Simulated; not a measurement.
# The fluorine atom (doublet): the correlation ladder, def2-SVPD, part 2 of 2

Gaussian basis; def2-SVPD, core rule «outside noble gas», up to 1 orbitals frozen.

**10. CASSCF and MRCISD+Q, 7 electrons in 4 orbitals**

in.yaml reads:

```yaml
crystal:
  periodic: [false, false, false]
  atoms:
    - {symbol: F, position_ang: [0.000000, 0.000000, 0.000000]}
basis:
  gaussian: {orbitals: def2-SVPD}
magnetization: {spin_polarized: false, initial_magnetization: 1}
correlation: {method: fic_mrcisd_q, electrons: outside_noble_gas, active_space: {window: {electrons: 7, orbitals: 4}, shells: [{species: F, l: s, shell: 2}, {species: F, l: p, shell: 2}]}}
```

Command:

```bash
> dft run in.yaml --threads 1 --pin off --events-out ev --progress --plain --max-ram 2393MiB
```

Standard output (excerpt; [...] marks lines left out):

```text
Functional definition: HF
  name "HF"
  cite "Fock, Z. Phys. 61, 126 (1930) doi:10.1007/BF01340294"
  parent pbe
[...]
182 factors; integrals over basis functions are off by at most 2.2e-8 eV
[...]
mean field -2701.70072996 eV, -99.2856705474 hartree, gradient 6.8e-7 eV, S^2 0.750000; 3 other end points of the search recorded, 0 dependent functions left out
reference -2701.70072996 eV, -99.2856705474 hartree; 5, 4 occupied and 18, 19 virtual orbitals, 182 factors
state -2701.70072996 eV, -99.2856705474 hartree
contracted CI cycle   1: correlation 0.00000000 eV, 0.0000000000 hartree, residual 2.52e1 eV
contracted CI cycle   2: correlation -4.22992407 eV, -0.1554468425 hartree, residual 2.57e0 eV
contracted CI cycle   3: correlation -4.30190210 eV, -0.1580919862 hartree, residual 7.00e-1 eV
contracted CI cycle   4: correlation -4.30701839 eV, -0.1582800065 hartree, residual 1.48e-1 eV
contracted CI cycle   5: correlation -4.30726585 eV, -0.1582891006 hartree, residual 3.81e-2 eV
contracted CI cycle   6: correlation -4.30728004 eV, -0.1582896219 hartree, residual 6.60e-3 eV
contracted CI cycle   7: correlation -4.30728047 eV, -0.1582896378 hartree, residual 8.97e-4 eV
state -2701.70072996 eV, -99.2856705474 hartree; corrected -2706.15848819 eV, -99.4494901409 hartree
Total energy: -2706.15848819 eV, -99.4494901409 hartree
Checks for a lower state left out: starts, orbital_swaps
```

Run time: 0.24 s. Hardware: 1 thread of AMD EPYC 9R45, shared host.

From the report: 1 determinant; active occupations 2.00, 2.00, 2.00, 1.00.

**11. CASSCF and MRCISD+Q(relaxed), 7 electrons in 4 orbitals**

in.yaml reads:

```yaml
crystal:
  periodic: [false, false, false]
  atoms:
    - {symbol: F, position_ang: [0.000000, 0.000000, 0.000000]}
basis:
  gaussian: {orbitals: def2-SVPD}
magnetization: {spin_polarized: false, initial_magnetization: 1}
correlation: {method: fic_mrcisd_q_relaxed, electrons: outside_noble_gas, active_space: {window: {electrons: 7, orbitals: 4}, shells: [{species: F, l: s, shell: 2}, {species: F, l: p, shell: 2}]}}
```

Same command.

Standard output (excerpt; [...] marks lines left out):

```text
Functional definition: HF
  name "HF"
  cite "Fock, Z. Phys. 61, 126 (1930) doi:10.1007/BF01340294"
  parent pbe
[...]
182 factors; integrals over basis functions are off by at most 2.2e-8 eV
[...]
mean field -2701.70072996 eV, -99.2856705474 hartree, gradient 6.8e-7 eV, S^2 0.750000; 3 other end points of the search recorded, 0 dependent functions left out
reference -2701.70072996 eV, -99.2856705474 hartree; 5, 4 occupied and 18, 19 virtual orbitals, 182 factors
state -2701.70072996 eV, -99.2856705474 hartree
contracted CI cycle   1: correlation 0.00000000 eV, 0.0000000000 hartree, residual 2.52e1 eV
contracted CI cycle   2: correlation -4.22992407 eV, -0.1554468425 hartree, residual 2.57e0 eV
contracted CI cycle   3: correlation -4.30190210 eV, -0.1580919862 hartree, residual 7.00e-1 eV
contracted CI cycle   4: correlation -4.30701839 eV, -0.1582800065 hartree, residual 1.48e-1 eV
contracted CI cycle   5: correlation -4.30726585 eV, -0.1582891006 hartree, residual 3.81e-2 eV
contracted CI cycle   6: correlation -4.30728004 eV, -0.1582896219 hartree, residual 6.60e-3 eV
contracted CI cycle   7: correlation -4.30728047 eV, -0.1582896378 hartree, residual 8.97e-4 eV
state -2701.70072996 eV, -99.2856705474 hartree; corrected -2706.15848819 eV, -99.4494901409 hartree
Total energy: -2706.15848819 eV, -99.4494901409 hartree
Checks for a lower state left out: starts, orbital_swaps
```

Wall time 0.27 s (1 thread of AMD EPYC 9R45, shared host).

From the report: 1 determinant; active occupations 2.00, 2.00, 2.00, 1.00.

**12. CASSCF and NEVPT4(SD), 7 electrons in 4 orbitals**

in.yaml reads:

```yaml
crystal:
  periodic: [false, false, false]
  atoms:
    - {symbol: F, position_ang: [0.000000, 0.000000, 0.000000]}
basis:
  gaussian: {orbitals: def2-SVPD}
magnetization: {spin_polarized: false, initial_magnetization: 1}
correlation: {method: fic_nevpt4_sd, electrons: outside_noble_gas, active_space: {window: {electrons: 7, orbitals: 4}, shells: [{species: F, l: s, shell: 2}, {species: F, l: p, shell: 2}]}}
```

Launched as before.

Standard output:

```text
Functional definition: HF
  name "HF"
  cite "Fock, Z. Phys. 61, 126 (1930) doi:10.1007/BF01340294"
  parent pbe
  exchange = exact_x
  correlation = 0
182 factors; integrals over basis functions are off by at most 2.2e-8 eV
mean field evaluation 1: about -2701.5799 eV, gradient 6.0e0 eV
mean field evaluation 2: about -2701.5799 eV, gradient 6.0e0 eV
mean field evaluation 4: about -2701.7001 eV, gradient 4.7e-1 eV
mean field evaluation 8: about -2701.7007 eV, gradient 3.3e-5 eV
mean field evaluation 16: about -2701.7007 eV, gradient 3.3e-7 eV
mean field -2701.70072996 eV, -99.2856705474 hartree, gradient 6.8e-7 eV, S^2 0.750000; 3 other end points of the search recorded, 0 dependent functions left out
reference -2701.70072996 eV, -99.2856705474 hartree; 5, 4 occupied and 18, 19 virtual orbitals, 182 factors
state -2701.70072996 eV, -99.2856705474 hartree
state -2701.70072996 eV, -99.2856705474 hartree; corrected -2706.08951176 eV, -99.4469553040 hartree
Total energy: -2706.08951176 eV, -99.4469553040 hartree
Checks for a lower state left out: starts, orbital_swaps
```

Run time: 0.24 s. Hardware: 1 thread of AMD EPYC 9R45, shared host.

From the report: 1 determinant; active occupations 2.00, 2.00, 2.00, 1.00.

**13. CASSCF and NEVPT2, 7 electrons in 4 orbitals**

in.yaml reads:

```yaml
crystal:
  periodic: [false, false, false]
  atoms:
    - {symbol: F, position_ang: [0.000000, 0.000000, 0.000000]}
basis:
  gaussian: {orbitals: def2-SVPD}
magnetization: {spin_polarized: false, initial_magnetization: 1}
correlation: {method: sc_nevpt2, electrons: outside_noble_gas, active_space: {window: {electrons: 7, orbitals: 4}, shells: [{species: F, l: s, shell: 2}, {species: F, l: p, shell: 2}]}}
```

Same command.

Standard output:

```text
Functional definition: HF
  name "HF"
  cite "Fock, Z. Phys. 61, 126 (1930) doi:10.1007/BF01340294"
  parent pbe
  exchange = exact_x
  correlation = 0
182 factors; integrals over basis functions are off by at most 2.2e-8 eV
mean field evaluation 1: about -2701.5799 eV, gradient 6.0e0 eV
mean field evaluation 2: about -2701.5799 eV, gradient 6.0e0 eV
mean field evaluation 4: about -2701.7001 eV, gradient 4.7e-1 eV
mean field evaluation 8: about -2701.7007 eV, gradient 3.3e-5 eV
mean field evaluation 16: about -2701.7007 eV, gradient 3.3e-7 eV
mean field -2701.70072996 eV, -99.2856705474 hartree, gradient 6.8e-7 eV, S^2 0.750000; 3 other end points of the search recorded, 0 dependent functions left out
reference -2701.70072996 eV, -99.2856705474 hartree; 5, 4 occupied and 18, 19 virtual orbitals, 182 factors
state -2701.70072996 eV, -99.2856705474 hartree
state -2701.70072996 eV, -99.2856705474 hartree; corrected -2705.29781736 eV, -99.4178610713 hartree
Total energy: -2705.29781736 eV, -99.4178610713 hartree
Checks for a lower state left out: starts, orbital_swaps
```

Wall time 0.09 s (1 thread of AMD EPYC 9R45, shared host).

From the report: 1 determinant; active occupations 2.00, 2.00, 2.00, 1.00.

**14. Natural occupations**

Natural occupations of the CASSCF valence state about the gap (report; correlated orbitals 1 to 4): 2.000, 2.000, 2.000, 1.000. The count of effectively unpaired electrons, Σ n²(2 − n)², is 1.00; a single determinant of this spin has 1.

**15. Misses and costs**

The yardstick is UCCSDT(Q), where the cluster series has nearly closed. Rows without a time come out of other runs: HF, MP2 and CCSD of CCSD(T), CCSDT of CCSDT(Q), CASSCF and MRCISD of the multireference runs.

```
                   method  energy from the lowest RHF (meV)  from UCCSDT(Q) (meV)    time
                      RHF                               0.0               +4465.9        
                      UHF                            -106.9               +4359.0        
                     RMP2                           -4085.1                +380.8        
                     UMP2                           -4083.3                +382.6        
                     CISD                           -4311.8                +154.1  0.45 s
                    RCCSD                           -4406.1                 +59.8        
                    UCCSD                           -4407.4                 +58.5        
                 RCCSD(T)                           -4457.8                  +8.1  0.24 s
                 UCCSD(T)                           -4458.5                  +7.4  0.27 s
                  BCCD(T)                           -4458.4                  +7.5  0.33 s
                   RCCSDT                           -4463.2                  +2.7        
                   UCCSDT                           -4463.9                  +2.0        
                   CISDTQ                           -4462.2                  +3.7   4.7 s
                RCCSDT(Q)                           -4464.9                  +1.0   2.4 s
                UCCSDT(Q)                           -4465.9                     0     2 s
           CASSCF valence                               0.0               +4465.9        
           NEVPT2 valence                           -3597.1                +868.8  0.09 s
       NEVPT4(SD) valence                           -4388.8                 +77.1  0.24 s
           MRCISD valence                           -4307.3                +158.6        
         MRCISD+Q valence                           -4457.8                  +8.1  0.24 s
MRCISD+Q(relaxed) valence                           -4457.8                  +8.1  0.27 s
```

Among the levels timed on like hardware and quicker than the yardstick, those that no quicker one beats, quickest first: NEVPT2 valence (0.09 s, +868.8 meV); RCCSD(T) (0.24 s, +8.1 meV); UCCSD(T) (0.27 s, +7.4 meV). Runs this short are mostly start-up, so their order is noise.

**16. What came out**

This closing draws on all 2 parts.

| quantity | value |
| --- | --- |
| UCCSDT(Q) below the RHF energy | -4.4659 eV |
| RMP2 from UCCSDT(Q) | +380.8 meV |
| UMP2 from UCCSDT(Q) | +382.6 meV |
| RCCSD from UCCSDT(Q) | +59.8 meV |
| RCCSD(T) from UCCSDT(Q) | +8.1 meV |
| UCCSD(T) from UCCSDT(Q) | +7.4 meV |
| RCCSDT(Q) from UCCSDT(Q) | +1.0 meV |
| NEVPT2 valence from UCCSDT(Q) | +868.8 meV |
| NEVPT4(SD) valence from UCCSDT(Q) | +77.1 meV |
| MRCISD+Q valence from UCCSDT(Q) | +8.1 meV |
| levels within 1 kcal/mol (43 meV) | RCCSD(T), UCCSD(T), BCCD(T), RCCSDT, UCCSDT, CISDTQ, RCCSDT(Q), MRCISD+Q valence, MRCISD+Q(relaxed) valence |
| T1 diagnostic | 0.014 |
| effectively unpaired electrons | 1.00 |

RCCSD(T) lands +8.1 meV from the yardstick (0.2 % of the correlation energy). One determinant dominates. Of the multireference levels listed MRCISD+Q valence comes nearest in total energy (+8.1 meV), which doesn't show that its space is the better one. These misses are within one basis, not against nature; the frozen cores of restricted and unrestricted runs differ, which can shift their rows.
